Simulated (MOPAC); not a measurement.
MOPAC input (PM3):

```
PM3 FORCE THERMO(298,298) PRECISE LET UHF MS=0.5 GEO-OK AUX(PRECISION=9) THREADS=1
C2H6N

C     1.13246097 1   -0.39837058 1    0.01940669 1
C    -0.04932830 1    0.55335502 1    0.02724612 1
N    -1.34490027 1   -0.03227938 1   -0.11398655 1
H     2.07458714 1    0.15292440 1    0.13363532 1
H     1.08187871 1   -1.12755105 1    0.83939348 1
H     1.20039325 1   -0.96583157 1   -0.91865170 1
H     0.02722099 1    1.29688178 1   -0.79273586 1
H    -0.09181209 1    1.13458748 1    0.97141582 1
H    -1.34402835 1   -1.01523566 1   -0.20282608 1
```

Output:

```
 *******************************************************************************
 **                                                                           **
 **                              MOPAC v23.2.5                                **
 **                                                                           **
 *******************************************************************************
 ** MOPAC's Digital Object Identifier: https://doi.org/10.5281/zenodo.6511958 **
 **                                                                           **
 ** Please cite the open-source release paper for use of this MOPAC version:  **
 ** J. E. Moussa and J. J. P. Stewart (2026)                                  **
 ** MOPAC: An open-source semiempirical molecular orbital program             **
 ** J. Open Source Softw., 11(119), 8025, https://doi.org/10.21105/joss.08025 **
 *******************************************************************************

                              PM3 CALCULATION RESULTS

 *******************************************************************************
 *  PM3        - The PM3 Hamiltonian to be used
 *  GEO-OK     - OVERRIDE INTERATOMIC DISTANCE AND OTHER SAFETY CHECKS
 *  UHF        - UNRESTRICTED HARTREE-FOCK CALCULATION
 *  MS=        - IN MECI, MAGNETIC COMPONENT OF SPIN =  0.5
 *  LET        - OVERRIDE SOME SAFETY CHECKS
 *  PRECISE    - TIGHTER CRITERIA TO BE USED
 *  FORCE      - FORCE CALCULATION SPECIFIED
 *  AUX        - OUTPUT AUXILIARY INFORMATION
 *  THERMO     - THERMODYNAMIC QUANTITIES TO BE CALCULATED
 *******************************************************************************
PM3 FORCE THERMO(298,298) PRECISE LET UHF MS=0.5 GEO-OK AUX(PRECISION=9) THREADS=1
 C2H6N

   ATOM   CHEMICAL          X               Y               Z
  NUMBER   SYMBOL      (ANGSTROMS)     (ANGSTROMS)     (ANGSTROMS)

     1       C          1.13246097  *  -0.39837058  *   0.01940669  *
     2       C         -0.04932830  *   0.55335502  *   0.02724612  *
     3       N         -1.34490027  *  -0.03227938  *  -0.11398655  *
     4       H          2.07458714  *   0.15292440  *   0.13363532  *
     5       H          1.08187871  *  -1.12755105  *   0.83939348  *
     6       H          1.20039325  *  -0.96583157  *  -0.91865170  *
     7       H          0.02722099  *   1.29688178  *  -0.79273586  *
     8       H         -0.09181209  *   1.13458748  *   0.97141582  *
     9       H         -1.34402835  *  -1.01523566  *  -0.20282608  *

          CARTESIAN COORDINATES

    NO.       ATOM           X           Y           Z

     1         C          1.1325     -0.3984      0.0194
     2         C         -0.0493      0.5534      0.0272
     3         N         -1.3449     -0.0323     -0.1140
     4         H          2.0746      0.1529      0.1336
     5         H          1.0819     -1.1276      0.8394
     6         H          1.2004     -0.9658     -0.9187
     7         H          0.0272      1.2969     -0.7927
     8         H         -0.0918      1.1346      0.9714
     9         H         -1.3440     -1.0152     -0.2028

  H: (PM3): J. J. P. STEWART, J. COMP. CHEM. 10, 209 (1989).
  C: (PM3): J. J. P. STEWART, J. COMP. CHEM. 10, 209 (1989).
  N: (PM3): J. J. P. STEWART, J. COMP. CHEM. 10, 209 (1989).

[...]
 FORCE CONSTANT      2.6038

 VIBRATION         17   10A'         ATOM PAIR     ENERGY CONTRIBUTION    RADIAL
 FREQUENCY          2999.19         C 2 -- H 8         +49.3% ( 69.2%)     97.7%
 TRANSITION DIPOLE   0.1561         C 2 -- H 7         +49.3% ( 69.2%)     97.7%
 TRAVEL (Ang.)       0.2160         C 1 -- C 2          +0.6% (  7.6%)     34.9%
 REDUCED MASS        0.4818         C 2 -- N 3          +0.6% (  7.5%)     14.4%
 EFFECTIVE MASS      1.2660
 FORCE CONSTANT      2.5535

 VIBRATION         18    8A"         ATOM PAIR     ENERGY CONTRIBUTION    RADIAL
 FREQUENCY          3080.92         C 1 -- H 5         +49.0% ( 72.2%)     97.0%
 TRANSITION DIPOLE   0.0449         C 1 -- H 6         +49.0% ( 72.2%)     97.1%
 TRAVEL (Ang.)       0.2078         C 1 -- C 2          +1.0% ( 10.2%)      0.0%
 REDUCED MASS        0.5070         C 1 -- H 4          +0.9% ( 10.0%)      0.0%
 EFFECTIVE MASS      1.5003
 FORCE CONSTANT      2.8357

 VIBRATION         19   11A'         ATOM PAIR     ENERGY CONTRIBUTION    RADIAL
 FREQUENCY          3085.60         C 1 -- H 4         +60.4% ( 80.2%)     98.7%
 TRANSITION DIPOLE   0.0810         C 1 -- H 6         +19.2% ( 45.2%)     86.1%
 TRAVEL (Ang.)       0.2160         C 1 -- H 5         +19.2% ( 45.2%)     86.2%
 REDUCED MASS        0.4683         C 1 -- C 2          +1.0% ( 10.4%)      0.0%
 EFFECTIVE MASS      1.5038
 FORCE CONSTANT      2.6269

 VIBRATION         20   12A'         ATOM PAIR     ENERGY CONTRIBUTION    RADIAL
 FREQUENCY          3184.81         C 1 -- H 4         +38.4% ( 59.6%)     97.8%
 TRANSITION DIPOLE   0.0666         C 1 -- H 6         +30.7% ( 53.3%)     96.6%
 TRAVEL (Ang.)       0.2532         C 1 -- H 5         +30.7% ( 53.3%)     96.6%
 REDUCED MASS        0.3302         C 1 -- C 2          +0.3% (  5.1%)     98.7%
 EFFECTIVE MASS      1.1376
 FORCE CONSTANT      1.9734

 VIBRATION         21   13A'         ATOM PAIR     ENERGY CONTRIBUTION    RADIAL
 FREQUENCY          3467.44         N 3 -- H 9         +99.4% (100.0%)    100.0%
 TRANSITION DIPOLE   0.2109         C 2 -- N 3          +0.6% (  7.6%)     19.0%
 TRAVEL (Ang.)       0.1438
 REDUCED MASS        0.9402
 EFFECTIVE MASS      1.4232
 FORCE CONSTANT      6.6600

      SYMMETRY NUMBER FOR POINT-GROUP Cs  =  1

          SYSTEM IS A GROUND STATE

 C2H6N

          MOLECULE IS NOT LINEAR

          THERE ARE 21 GENUINE VIBRATIONS IN THIS SYSTEM
          THIS THERMODYNAMICS CALCULATION IS LIMITED TO
          MOLECULES WHICH HAVE NO INTERNAL ROTATIONS

                    CALCULATED THERMODYNAMIC PROPERTIES
                                          *
   TEMP. (K)   PARTITION FUNCTION   H.O.F.    ENTHALPY  HEAT CAPACITY ENTROPY
                                   KCAL/MOL   CAL/MOLE    CAL/K/MOL  CAL/K/MOL

 298.00  VIB.     0.3184D+01                  1047.8736     8.1466     5.8179
         ROT.     0.1651D+05                   888.2803     2.9808    22.2801
         INT.     0.5257D+05                  1936.1539    11.1274    28.0980
         TRA.     0.2829D+27                  1480.4672     4.9680    37.2737
         TOT.                       18.270    3416.6210    16.0954    65.3717

   *: NOTE: HEATS OF FORMATION ARE RELATIVE TO THE
            ELEMENTS IN THEIR STANDARD STATE AT 298K
              (=  Standard Enthalpy of Formation).

            Hvib:  Zero-point energy is not included.
                   frequencies of less than zero cm-1 are not included.
            Hrot = (3/2)RT
            Htra = (3/2)RT + pV = (5/2)RT

            Heat capacity is Cp, not Cv

          For more information, see: HTTP://OpenMOPAC.net/Manual/thermochemistry.html

           FORCE CONSTANT IN CARTESIAN COORDINATES (Millidynes/A)

    ATOM   CHEMICAL       X               Y               Z
   NUMBER   SYMBOL  FORCE CONSTANT  FORCE CONSTANT  FORCE CONSTANT

      1       C        8.161103        8.395367        8.189972
      2       C        8.602872        8.473277        7.556586
      3       N        5.711939        9.030286        0.524251
      4       H        1.240027        4.895747        0.667767
      5       H        1.328513        1.672389        3.782436
      6       H        1.329057        1.674269        3.780012
      7       H        1.210195        1.474208        3.433419
      8       H        1.210681        1.475914        3.431226
      9       H        2.955149        4.419800        0.026531

 **********************
 *                    *
 * JOB ENDED NORMALLY *
 *                    *
 **********************

 == MOPAC DONE ==
```
